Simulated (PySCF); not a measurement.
# C₂F₃N: geometry, NMR shifts and core binding energies

Aim: predict the NMR shifts and core binding energies of C₂F₃N (`[C-]#[N+]C(F)(F)F`).

Programs: PySCF 2.14.0, with density-fitted response routines of our own. Each step states its level of theory. These are calculated values for one molecule in the gas phase, unless marked as measured. Atoms are numbered from 0 throughout.

**Experimental background.**

From Beach, A photoelectron spectroscopic study of bonding in inorganic and organometallic compounds, PhD thesis, LBL 1985, for the gas: C1s binding energy of C0 294.28 eV; C1s binding energy of C2 301.35 eV; N1s binding energy of N1 407.97 eV; F1s binding energy of F3 695.53 eV.

The results are compared with them further down.

**1. Starting geometry**

6 atoms, charge 0, multiplicity 1; geometry from: GFN2-xTB. The atoms were then displaced at random by about 0.01 Å, so the start is not that level's minimum.

Bonds of the start (Å): C0–N1 1.19, N1–C2 1.41, C2–F3 1.31, C2–F4 1.32, C2–F5 1.32.

**2. Optimising the geometry at PBE0-D3(BJ)/def2-TZVP**

The job: settings as JSON, then the geometry in Å.

```
{"job": {"xc": "PBE0", "basis": "def2-TZVP", "d3": "d3bj", "grid": 2, "shake": 0.01, "kind": "geom"}, "charge": 0, "multiplicity": 1}
C      2.158830    -0.065750    -0.040130
N      0.969090    -0.022550    -0.024090
C     -0.439980     0.005810    -0.004300
F     -0.854770     1.095430    -0.611810
F     -0.876060     0.011170     1.245280
F     -0.932940    -1.054130    -0.609620
```

Command:

```sh
$ OMP_NUM_THREADS=2 python probes_run.py task.json out
```

The driver reads the jobs from task.json and runs them one after another.

Output:

```text
step   0  E = -430.19024755  max force = 0.042784
step   1  E = -430.18974770  max force = 0.013573
step   2  E = -430.19033607  max force = 0.007274
step   3  E = -430.19065808  max force = 0.006638
step   4  E = -430.19112454  max force = 0.004763
step   5  E = -430.19130259  max force = 0.004881
step   6  E = -430.19135671  max force = 0.002503
step   7  E = -430.19136563  max force = 0.000539
step   8  E = -430.19136642  max force = 0.000154
optimisation converged
```

Run time: 3.7 min. Hardware: 2 threads of Intel Xeon at 2.50GHz, shared host; peak memory 0.79 GiB.

Step by step: (the energy doesn't fall at every step)

```tsv
step	energy from step 0 (eV)	largest force component (eV/Å)
0	0.0000	2.2000
1	0.0136	0.6980
2	-0.0024	0.3740
3	-0.0112	0.3413
4	-0.0239	0.2449
5	-0.0287	0.2510
6	-0.0302	0.1287
7	-0.0304	0.0277
8	-0.0304	0.0079
```

Close pairs (by a distance rule), those that changed most:

```tsv
bond	before (Å)	after (Å)	change (Å)
C0–N1	1.191	1.169	-0.022
C2–F3	1.315	1.323	+0.009
N1–C2	1.409	1.402	-0.008
C2–F5	1.316	1.323	+0.007
C2–F4	1.323	1.323	-0.000
```

The end geometry stands in the next job.

```tsv
at the end point	value
point group (found at 0.08 Å tolerance)	C3v
rotational constants (GHz, main isotopes)	5.743, 3.234, 3.234
dipole moment (D)	1.11
```

**3. Shielding tensors: PBE0/pcSseg-2**

The job: settings as JSON, then the geometry in Å.

```
{"job": {"kind": "nmr", "xc": "PBE0", "basis": "pcSseg-2"}, "charge": 0, "multiplicity": 1}
C      2.130277     0.140295    -0.153126
N      0.966367     0.062037    -0.075384
C     -0.428707    -0.034499     0.022159
F     -0.999140     1.004833    -0.565976
F     -0.794559    -0.059700     1.293372
F     -0.850342    -1.142366    -0.565805
```

Method: GIAO PBE0/pcSseg-2 NMR shielding, non-relativistic, gas phase.

Output:

```text
coarse grid: 6496 points
cycle   1  E = -430.0355614561  dE =  1.149e+00  |g| = 9.582e-01  |ddm| = 1.849e+00
cycle   2  E = -429.8528192731  dE =  1.827e-01  |g| = 1.486e+00  |ddm| = 9.901e-01
cycle   3  E = -430.1790717706  dE = -3.263e-01  |g| = 1.629e-01  |ddm| = 6.285e-01
cycle   4  E = -430.1829148991  dE = -3.843e-03  |g| = 8.299e-02  |ddm| = 1.086e-01
cycle   5  E = -430.1843159233  dE = -1.401e-03  |g| = 1.474e-02  |ddm| = 4.220e-02
cycle   6  E = -430.1843529139  dE = -3.699e-05  |g| = 1.397e-03  |ddm| = 7.689e-03
cycle   7  E = -430.1843532750  dE = -3.611e-07  |g| = 4.022e-04  |ddm| = 1.392e-03
final grid: 68224 points
cycle   8  E = -430.1834333404  dE = -6.777e-05  |g| = 3.608e-03  |ddm| = 3.104e-02
cycle   9  E = -430.1834328332  dE =  5.072e-07  |g| = 4.380e-03  |ddm| = 5.193e-03
cycle  10  E = -430.1834360315  dE = -3.198e-06  |g| = 5.654e-04  |ddm| = 2.305e-03
cycle  11  E = -430.1834360692  dE = -3.772e-08  |g| = 2.721e-04  |ddm| = 4.709e-04
cycle  12  E = -430.1834360787  dE = -9.508e-09  |g| = 1.594e-04  |ddm| = 1.780e-04
cycle  13  E = -430.1834360838  dE = -5.127e-09  |g| = 1.464e-05  |ddm| = 8.311e-05
cycle  14  E = -430.1834360839  dE = -3.786e-11  |g| = 5.558e-06  |ddm| = 1.088e-05
converged SCF energy = -430.1834360839

GIAO shielding tensors (ppm)
atom      isotropic    diamagn.    paramagn.     s11        s22        s33       span
  0 C       -6.958     262.653    -269.611   -132.479   -132.466    244.072    376.551
  1 N       62.770     338.164    -275.394    -84.326    -84.272    356.910    441.236
  2 C       66.500     237.111    -170.611     48.697     75.394     75.408     26.712
  3 F      233.658     468.467    -234.809    166.367    191.991    342.615    176.248
  4 F      233.546     468.503    -234.957    166.437    191.906    342.293    175.855
  5 F      233.632     468.435    -234.803    166.461    191.997    342.438    175.977
```

It took 37 s on 2 threads of Intel Xeon at 2.50GHz, shared host; peak memory 1.4 GiB.

The references, computed at this level on geometries of the same kind, shield at (ppm): 13C TMS 186.0, 19F CFCl3 174.3, 15N NH3 263.8. Their shielding less the atom's gives the shift. The references are single molecules in the gas phase, so shifts against H2O, NH3, PH3, H3PO4 or CFCl3 are not on the usual liquid scales and can be off by tens of ppm. Atoms listed in one row are averaged.

```tsv
atoms	environment	σ (ppm)	δ (ppm)
C0	isocyanide carbon	-7.0	193.0
C2	CF3 carbon	66.5	119.5
N1	isocyanide nitrogen	62.8	201.0
F3, F4, F5	fluorine of a CF3 group	233.6	-59.3
```

Charges from the same density, by scheme (e):

```tsv
atoms	Mulliken	IAO	Hirshfeld	ESP fit
C0	0.16	0.04	-0.01	-0.28
N1	-0.32	-0.18	-0.10	0.24
C2	0.74	0.92	0.32	0.45
F3, F4, F5	-0.19	-0.26	-0.07	-0.14
```

Mayer bond orders: C0–N1 2.58, N1–C2 1.00, C2–F3 1.08, C2–F4 1.08, C2–F5 1.08.

**4. X-ray photoelectron lines: SCAN, X2C**

Settings changed since step 3:

```diff
@@ -1,2 +1,2 @@
-{"job": {"kind": "nmr", "xc": "PBE0", "basis": "pcSseg-2"}, "charge": 0, "multiplicity": 1}
+{"job": {"kind": "xps", "basis": "pcX-3", "basis_other": "pcseg-2"}, "charge": 0, "multiplicity": 1}
 C      2.130277     0.140295    -0.153126
```

With the program's defaults for keys left out, this is: delta-SCF UKS SCAN, pcX-3 on the ionised atom, pcseg-2 elsewhere, spin-free X2C.

Output:

```text
ground state, core basis on atom 0 (C), 234 functions
  cycle   1  E = -430.67205738  |g| = 9.49e-01
  cycle   2  E = -430.38000317  |g| = 1.69e+00
  cycle   3  E = -430.80114749  |g| = 2.23e-01
  cycle   4  E = -430.80811669  |g| = 1.25e-01
  cycle   5  E = -430.81150547  |g| = 2.25e-02
  cycle   6  E = -430.81161008  |g| = 5.44e-03
  cycle   7  E = -430.81161655  |g| = 1.36e-03
  cycle   8  E = -430.81161729  |g| = 3.83e-04
  E(ground) = -430.80898612 Eh
hole in C 1s of atom 0
  cycle   1  E = -419.47120950  |g| = 1.46e+00
  cycle   2  E = -414.27481091  |g| = 3.12e+00
  cycle   3  E = -419.61440186  |g| = 1.06e+00
  cycle   4  E = -419.73683321  |g| = 7.62e-01
  cycle   5  E = -419.91603541  |g| = 4.70e-01
  cycle   6  E = -419.99778044  |g| = 9.28e-02
  cycle   7  E = -420.00052120  |g| = 5.96e-02
  cycle   8  E = -420.00180515  |g| = 2.52e-02
  cycle   9  E = -420.00216768  |g| = 1.31e-02
  cycle  10  E = -420.00231984  |g| = 7.08e-03
  cycle  11  E = -420.00248124  |g| = 4.17e-03
  cycle  12  E = -420.00256371  |g| = 1.70e-03
  cycle  13  E = -420.00256778  |g| = 6.29e-04
  cycle  14  E = -420.00256744  |g| = 6.04e-04
  cycle  15  E = -420.00256795  |g| = 1.76e-04
  E(ion) = -419.99998633 Eh   <S^2> = 0.8830   hole on atom = 1.000   binding energy = 294.128 eV
ground state, core basis on atom 1 (N), 234 functions
  cycle   1  E = -430.81436687  |g| = 1.51e-01
  cycle   2  E = -430.81037979  |g| = 1.45e-01
  cycle   3  E = -430.81129065  |g| = 1.31e-01
  cycle   4  E = -430.81504556  |g| = 7.76e-03
  cycle   5  E = -430.81505491  |g| = 1.35e-03
  cycle   6  E = -430.81505478  |g| = 4.85e-04
  E(ground) = -430.81142637 Eh
hole in N 1s of atom 1
  cycle   1  E = -415.14489467  |g| = 1.87e+00
  cycle   2  E = -414.34161668  |g| = 2.20e+00
  cycle   3  E = -415.62452818  |g| = 7.70e-01
  cycle   4  E = -415.79633739  |g| = 2.80e-01
  cycle   5  E = -415.82296191  |g| = 7.34e-02
  cycle   6  E = -415.82430089  |g| = 3.43e-02
  cycle   7  E = -415.82473500  |g| = 1.19e-02
  cycle   8  E = -415.82479445  |g| = 2.49e-03
  cycle   9  E = -415.82480208  |g| = 1.08e-03
  cycle  10  E = -415.82480400  |g| = 6.22e-04
  cycle  11  E = -415.82480378  |g| = 4.74e-04
  E(ion) = -415.82154059 Eh   <S^2> = 0.7735   hole on atom = 1.000   binding energy = 407.896 eV
ground state, core basis on atom 2 (C), 234 functions
  cycle   1  E = -430.81452343  |g| = 1.10e-01
  cycle   2  E = -430.81350746  |g| = 7.57e-02
  cycle   3  E = -430.81266961  |g| = 9.62e-02
  cycle   4  E = -430.81471674  |g| = 1.31e-02
  cycle   5  E = -430.81475004  |g| = 1.31e-03
  cycle   6  E = -430.81475116  |g| = 2.92e-04
  E(ground) = -430.80937047 Eh
hole in C 1s of atom 2
  cycle   1  E = -419.23035579  |g| = 1.50e+00
  cycle   2  E = -415.58245948  |g| = 3.20e+00
  cycle   3  E = -419.29918636  |g| = 9.97e-01
  cycle   4  E = -419.59824912  |g| = 5.94e-01
  cycle   5  E = -419.73612544  |g| = 1.85e-01
  cycle   6  E = -419.74811167  |g| = 5.99e-02
  cycle   7  E = -419.74965935  |g| = 2.45e-02
  cycle   8  E = -419.74983434  |g| = 4.35e-03
  cycle   9  E = -419.74984449  |g| = 1.83e-03
  cycle  10  E = -419.74984632  |g| = 1.71e-03
  cycle  11  E = -419.74984866  |g| = 8.77e-04
  cycle  12  E = -419.74984790  |g| = 2.71e-04
  E(ion) = -419.74735854 Eh   <S^2> = 0.7722   hole on atom = 1.000   binding energy = 301.013 eV
ground state, core basis on atom 3 (F), 234 functions
  cycle   1  E = -430.81571952  |g| = 2.56e-01
  cycle   2  E = -430.81570982  |g| = 1.42e-02
  cycle   3  E = -430.81561324  |g| = 2.54e-02
  cycle   4  E = -430.81573653  |g| = 6.54e-03
  cycle   5  E = -430.81574390  |g| = 1.04e-03
  cycle   6  E = -430.81574543  |g| = 3.15e-04
  E(ground) = -430.81349614 Eh
hole in F 1s of atom 3
  cycle   1  E = -404.38165160  |g| = 2.58e+00
  cycle   2  E = -402.79492527  |g| = 2.69e+00
  cycle   3  E = -404.03400166  |g| = 1.62e+00
  cycle   4  E = -405.08254635  |g| = 6.81e-01
  cycle   5  E = -405.22934720  |g| = 2.78e-01
  cycle   6  E = -405.25984795  |g| = 6.82e-02
  cycle   7  E = -405.26145177  |g| = 1.92e-02
  cycle   8  E = -405.26152751  |g| = 1.18e-02
  cycle   9  E = -405.26157280  |g| = 1.44e-03
  cycle  10  E = -405.26157412  |g| = 5.33e-04
  cycle  11  E = -405.26157323  |g| = 2.75e-04
  E(ion) = -405.26688228 Eh   <S^2> = 0.7568   hole on atom = 1.000   binding energy = 695.159 eV
```

Run time: 80 s. Hardware: 2 threads of Intel Xeon at 2.50GHz, shared host; peak memory 0.95 GiB.

Binding energies by hole, beside the orbital energy of the ground state; the difference holds orbital relaxation and, for a density functional, its self-interaction error:

```tsv
hole	stands for	environment	ΔSCF (eV)	−ε (eV)	⟨S²⟩	measured (eV)
C1s on C0	C0	isocyanide carbon	294.13 (doubtful)	276.2	0.883	294.28
N1s on N1	N1	isocyanide nitrogen	407.90	388.2	0.774	407.97
C1s on C2	C2	CF3 carbon	301.01	282.9	0.772	301.35
F1s on F3	F3, F4, F5	fluorine of a CF3 group	695.16	668.9	0.757	695.53
```

Measured: gas; Beach, A photoelectron spectroscopic study of bonding in inorganic and organometallic compounds, PhD thesis, LBL 1985.

Each hole run stands for the others of its class of like atoms.

Doubtful: the ion did not converge, its hole moved, or its ⟨S²⟩ is well above 0.75.

**5. Results**

| quantity | value |
| --- | --- |
| point group | C3v |
| rotational constants (main isotopes) | 5.74, 3.23, 3.23 GHz |
| 13C shifts against TMS (PBE0/pcSseg-2) | 193.0, 119.5 ppm |
| 15N shifts against NH3 (PBE0/pcSseg-2) | 201.0 ppm |
| 19F shifts against CFCl3 (PBE0/pcSseg-2, means over atoms taken as alike) | -59.3 ppm |
| N1s binding energies, SCAN/pcX-3 | N1 407.90 eV |
| C1s binding energies, SCAN/pcX-3 (standing for 1 of 2 atoms) | C2 301.01 eV |
| F1s binding energies, SCAN/pcX-3 | F3 695.16 eV |

In words: Relaxing lowered the energy by 0.030 eV in 8 steps; the close pair that moved most is C0–N1, from 1.191 to 1.169 Å. At PBE0/pcSseg-2: Shielding is most anisotropic at N1 (span 441 ppm, paramagnetic term -275 ppm). At SCAN/pcX-3, against 3 measured binding energies, the mean signed error is -0.26 eV.
